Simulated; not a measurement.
How well does each level of theory give the magnetic moment of hcp Gd?

Reference value: 7.63 μB (measured, temperature not stated, total, per atom; as tabulated in Singh (2010), arXiv:1009.1807).

Question: What do LDA, PBE, PBEsol, PBE-D4, rVV10, r²SCAN, r²SCAN-D4, HSE06, PBE0 give, and how far is each from the reference?

Answer: 
```csv
level (code),value (μB),cell (Å³/atom),difference (μB)
LDA,7.41,29.34,-0.22
PBE,7.66,33.64,+0.03
PBEsol,7.61,31.36,-0.02
PBE-D4,7.58,32.46,-0.05
rVV10,7.53,33.13,-0.10
r²SCAN,7.93,33.88,+0.30
r²SCAN-D4,7.93,33.54,+0.30
HSE06,7.91,34.81,+0.28
PBE0,7.94,34.80,+0.31
```

Nearest, and too close to rank with a margin of 0.10 μB (twice that across the reference) picked here for doubts on the reference and the settings, and for temperature and zero-point motion: PBEsol (-0.02 μB), PBE (+0.03 μB), PBE-D4 (-0.05 μB), rVV10 (-0.10 μB). Farthest off: r²SCAN (+0.30 μB), r²SCAN-D4 (+0.30 μB), HSE06 (+0.28 μB), PBE0 (+0.31 μB). Within 0.4 μB: LDA, PBE, PBEsol, PBE-D4, rVV10, r²SCAN, r²SCAN-D4, HSE06, PBE0. Of the first-principles levels, DFT without exact exchange (LDA, PBE, PBEsol, PBE-D4, rVV10, r²SCAN, r²SCAN-D4) would do here.

Computed moments are spin moments: for ferromagnetic elements the cell's total per atom, else within a sphere about the site; measured ones can hold an orbital part. Other magnetic orders were not compared. Spin-polarised runs: LDA (parallel moments), PBE (parallel moments), PBEsol (parallel moments), PBE-D4 (parallel moments), rVV10 (parallel moments), r²SCAN (parallel moments), r²SCAN-D4 (parallel moments), HSE06 (parallel moments), PBE0 (parallel moments). LDA, PBE, PBEsol, PBE-D4, rVV10, r²SCAN, r²SCAN-D4: the 4f shell is treated without U or exact exchange, so its levels and filling can be wrong. HSE06, PBE0: the state of the 4f shell is in doubt. Each level is taken at its own relaxed cell. Cutoffs and k meshes differ between the levels. The program's density-functional and Hartree–Fock values are scalar-relativistic unless marked +SOC, with PAW data made under PBE.

Differences are worked out from the printed values.

The program is a code for electronic structure.
